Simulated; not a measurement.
**BNH (quartet): correlated methods under varied settings at a displaced geometry (v2)**

Aim: run BNH (quartet) at one geometry under a spread of methods and options, and see what each costs and gives.

The runs use an electronic-structure code, Gaussian basis; the settings change from run to run.

22 further runs of the same task are left out: 1 for a mislabelled method, 7 that didn't finish, 14 set aside as unsound or not needed.

**1. The geometry**

The geometry is a PBE0/def2-TZVP stationary point (not a proven minimum) with its atoms shifted at random (size 0.100 Å).

3 atoms, charge 0, spin multiplicity 4.

Atoms are counted from 1 here; the program's logs count them from 0.

Bond lengths: B1–N2 1.462 Å, N2–H3 1.009 Å. Angles: B1–N2–H3 112.5°.

**2. HF/cc-pVDZ**

Input file in.yaml:

```yaml
crystal:
  periodic: [false, false, false]
  atoms:
    - {symbol: B, position_ang: [0.092865, 0.076149, 0.857354]}
    - {symbol: N, position_ang: [-0.072009, -0.112846, -0.582754]}
    - {symbol: H, position_ang: [0.004611, 0.751392, -1.097676]}
basis:
  gaussian: {orbitals: cc-pVDZ, fitting: {mean_field: def2-universal-jkfit}}
magnetization: {spin_polarized: false, initial_magnetization: 3}
hamiltonian: {xc: hf}
output: {orbitals: {seedname: orbitals}}
```

Started as:

```
> dft run in.yaml --threads 1 --pin off --events-out ev --progress --plain --max-ram 2393MiB
```

Log:

```text
Functional definition: HF
  name "HF"
  cite "Fock, Z. Phys. 61, 126 (1930) doi:10.1007/BF01340294"
  parent pbe
  exchange = exact_x
  correlation = 0
170 factors; integrals over basis functions are off by at most 2.1e-1 eV
mean field evaluation 1: about -2162.6911 eV, gradient 1.2e1 eV
mean field evaluation 2: about -2163.9118 eV, gradient 4.5e0 eV
mean field evaluation 4: about -2164.2529 eV, gradient 6.7e-1 eV
mean field evaluation 8: about -2164.2578 eV, gradient 2.3e-5 eV
mean field evaluation 16: about -2164.1925 eV, gradient 4.3e-1 eV
mean field evaluation 32: about -2164.1845 eV, gradient 3.5e-1 eV
mean field evaluation 64: about -2163.9654 eV, gradient 1.4e0 eV
mean field evaluation 96: about -2164.2577 eV, gradient 1.0e-1 eV
mean field -2164.25781902 eV, -79.5350078622 hartree, gradient 5.2e-6 eV, S^2 3.750000; 5 other end points of the search recorded, 0 dependent functions left out
reference -2164.25781902 eV, -79.5350078622 hartree; 8, 5 occupied and 25, 28 virtual orbitals, 170 factors
Total energy: -2164.25781902 eV, -79.5350078622 hartree
```

Run time: 0.35 s. Hardware: 1 thread of AMD EPYC 7B13, shared host.

**3. CASSCF(5,9)/cc-pVDZ**

in.yaml, as its differences from that of step 2:

```diff
@@ -7,5 +7,4 @@
 basis:
-  gaussian: {orbitals: cc-pVDZ, fitting: {mean_field: def2-universal-jkfit}}
+  gaussian: {orbitals: cc-pVDZ}
 magnetization: {spin_polarized: false, initial_magnetization: 3}
-hamiltonian: {xc: hf}
-output: {orbitals: {seedname: orbitals}}
+correlation: {active_space: {window: {electrons: 5, orbitals: 9}}}
```

Same command.

Log:

```text
Functional definition: HF
  name "HF"
  cite "Fock, Z. Phys. 61, 126 (1930) doi:10.1007/BF01340294"
  parent pbe
  exchange = exact_x
  correlation = 0
313 factors; integrals over basis functions are off by at most 9.8e-4 eV
mean field evaluation 1: about -2162.6901 eV, gradient 1.2e1 eV
mean field evaluation 2: about -2162.6915 eV, gradient 1.2e1 eV
mean field evaluation 4: about -2164.2080 eV, gradient 1.5e0 eV
mean field evaluation 8: about -2164.2584 eV, gradient 1.0e-1 eV
mean field evaluation 16: about -2163.9864 eV, gradient 1.8e-2 eV
mean field evaluation 32: about -2164.2523 eV, gradient 1.2e-1 eV
mean field evaluation 64: about -2164.2581 eV, gradient 7.2e-2 eV
mean field -2164.25850560 eV, -79.5350330937 hartree, gradient 2.2e-6 eV, S^2 3.750000; 12 other end points of the search recorded, 0 dependent functions left out
reference -2164.25850560 eV, -79.5350330937 hartree; 8, 5 occupied and 25, 28 virtual orbitals, 313 factors
state -2165.40190199 eV, -79.5770521361 hartree
Total energy: -2165.40190199 eV, -79.5770521361 hartree
```

Wall time 11 s (1 thread of AMD EPYC 7B13, shared host).

From the report: 1,134 determinants; active occupations 1.97, 1.00, 1.00, 0.99, 0.02, 0.01, 0.00, 0.00, 0.00.

**4. BCCD on UHF/def2-mTZVP**

Input file in.yaml:

```yaml
crystal:
  periodic: [false, false, false]
  atoms:
    - {symbol: B, position_ang: [0.092865, 0.076149, 0.857354]}
    - {symbol: N, position_ang: [-0.072009, -0.112846, -0.582754]}
    - {symbol: H, position_ang: [0.004611, 0.751392, -1.097676]}
basis:
  gaussian: {orbitals: def2-mTZVP}
magnetization: {spin_polarized: true, initial_magnetization: 3}
correlation: {method: bccd, electrons: valence, diis_vectors: 2}
scf: {lower_state_search: light}
output: {forces: true}
```

Same command.

Log, shortened:

```text
Functional definition: HF
  name "HF"
  cite "Fock, Z. Phys. 61, 126 (1930) doi:10.1007/BF01340294"
  parent pbe
[...]
366 factors; integrals over basis functions are off by at most 1.6e-3 eV
[...]
mean field -2164.78729802 eV, -79.5544658566 hartree, gradient 2.8e-6 eV, S^2 3.757400; 16 other end points of the search recorded, 0 dependent functions left out
determinant -2164.78729802 eV, -79.5544658566 hartree, with singles and doubles -2169.97373806 eV, -79.7450640127 hartree
determinant -2164.55168577 eV, -79.5458072664 hartree, with singles and doubles -2169.68549789 eV, -79.7344713816 hartree
determinant -2163.94647337 eV, -79.5235661208 hartree, with singles and doubles -2169.22621919 eV, -79.7175932010 hartree
determinant -2162.98407906 eV, -79.4881987820 hartree, with singles and doubles -2168.08796405 eV, -79.6757630961 hartree
[...]
determinant -2164.55168577 eV, -79.5458072664 hartree, with singles and doubles -2169.70957398 eV, -79.7353561617 hartree
2 core orbitals not correlated: weight in the atoms' cores, before any rotation towards them, 1.000 or more for the frozen orbitals, at most 0.000 for the correlated occupied ones
reference -2164.78729802 eV, -79.5544658566 hartree; 6, 3 occupied and 33, 36 virtual orbitals, 366 factors
second order -4.62087422 eV of doubles, -0.00000000 eV of singles
cycle   1  -5.19221037 eV  change    1.4e-2 eV  update   8.2e-3
[...]
cycle  29  -5.19233584 eV  change   -4.2e-9 eV  update   8.1e-9
[...]
the multipliers restart with 30 DIIS vectors
Total energy: -2169.97963386 eV, -79.7452806794 hartree
Atom 0 at     0.092865     0.076149     0.857354 Å, force     0.046751     0.057946     0.401712 eV/Å
Atom 1 at    -0.072009    -0.112846    -0.582754 Å, force    -0.126059    -0.943127     0.116977 eV/Å
Atom 2 at     0.004611     0.751392    -1.097676 Å, force     0.079307     0.885180    -0.518690 eV/Å
Dipole moment:     0.036093     0.299416    -0.078310 e Å
```

It took 19 s on 1 thread of AMD EPYC 7B13, shared host.

From the report: ⟨S²⟩ of the determinant 3.757 (pure quartet: 3.75); correlation -5.1923 eV; largest double amplitude 0.03.

**5. CCSDT(Q) on UHF/6-31G***

in.yaml, as its differences from that of step 4:

```diff
@@ -7,6 +7,5 @@
 basis:
-  gaussian: {orbitals: def2-mTZVP}
+  gaussian: {orbitals: "6-31G*"}
 magnetization: {spin_polarized: true, initial_magnetization: 3}
-correlation: {method: bccd, electrons: valence, diis_vectors: 2}
-scf: {lower_state_search: light}
+correlation: {method: ccsdt_q, electrons: outside_noble_gas}
 output: {forces: true}
```

Same command.

Log, shortened:

```text
Functional definition: HF
  name "HF"
  cite "Fock, Z. Phys. 61, 126 (1930) doi:10.1007/BF01340294"
  parent pbe
[...]
555 factors; integrals over basis functions are off by at most 2.1e-7 eV
[...]
mean field -2164.06808407 eV, -79.5280352316 hartree, gradient 4.1e-6 eV, S^2 3.755636; 14 other end points of the search recorded, 0 dependent functions left out
determinant -2164.06808407 eV, -79.5280352316 hartree, with singles and doubles -2169.05723683 eV, -79.7113832137 hartree
determinant -2163.82747397 eV, -79.5191929736 hartree, with singles and doubles -2168.76523290 eV, -79.7006522673 hartree
determinant -2163.22232157 eV, -79.4969540330 hartree, with singles and doubles -2168.29415000 eV, -79.6833402901 hartree
determinant -2162.21960565 eV, -79.4601049025 hartree, with singles and doubles -2167.10156888 eV, -79.6395137422 hartree
[...]
determinant -2163.82747397 eV, -79.5191929736 hartree, with singles and doubles -2168.77253489 eV, -79.7009206102 hartree
2 core orbitals not correlated: weight in the atoms' cores, before any rotation towards them, 1.000 or more for the frozen orbitals, at most 0.000 for the correlated occupied ones
reference -2164.06808407 eV, -79.5280352316 hartree; 6, 3 occupied and 24, 27 virtual orbitals, 555 factors
second order -4.38060290 eV of doubles, -0.00000000 eV of singles
cycle   1  -4.77369453 eV  change   -3.9e-1 eV  update   6.1e-2
[...]
cycle   9  -5.13678635 eV  change  -3.7e-10 eV  update   1.0e-9
perturbative correction -0.01060788 eV, -0.0003898326 hartree
[...]
Total energy: -2169.21547830 eV, -79.7171984806 hartree
Atom 0 at     0.092865     0.076149     0.857354 Å, force     0.085400     0.137649     0.685304 eV/Å
Atom 1 at    -0.072009    -0.112846    -0.582754 Å, force    -0.189631    -1.227773    -0.115301 eV/Å
Atom 2 at     0.004611     0.751392    -1.097676 Å, force     0.104230     1.090124    -0.570002 eV/Å
Dipole moment:     0.033254     0.289231    -0.092537 e Å
```

It took 77 s on 1 thread of AMD EPYC 7B13, shared host; peak memory 0.66 GiB.

From the report: ⟨S²⟩ of the determinant 3.756 (pure quartet: 3.75); correlation -5.1474 eV; T1 0.023; largest double amplitude 0.08.

**6. All runs side by side**

Where basis and cores are those of an earlier UCCSDT(Q)/cc-pVDZ run (-2169.6683 eV), and the state is the same kind, the miss against it is given.

| level | correlated | functions | energy (eV) | from UCCSDT(Q) (meV) | time |
| --- | --- | --- | --- | --- | --- |
| HF/cc-pVDZ |  | 33 | -2164.2578 | 5410.5 | 0.35 s |
| CASSCF(5,9)/cc-pVDZ |  | 33 | -2165.4019 | 4266.4 | 11 s |
| BCCD on UHF/def2-mTZVP | valence | 41 | -2169.9796 |  | 19 s |
| CCSDT(Q) on UHF/6-31G* | outside noble gas | 32 | -2169.2155 |  | 77 s |

**7. What came out**

| quantity | value |
| --- | --- |
| runs | 4 |
| quickest | HF/cc-pVDZ, 0.35 s |
| slowest | CCSDT(Q) on UHF/6-31G*, 77 s |

What this shows: Total energies in different bases, with other cores or another treatment of relativity can't be set against each other. CCSDT(Q) on UHF/6-31G* took 221 times as long as HF/cc-pVDZ; the jobs differ in more than the method. Hartree-Fock, CASSCF and CASCI lack dynamic correlation by design.
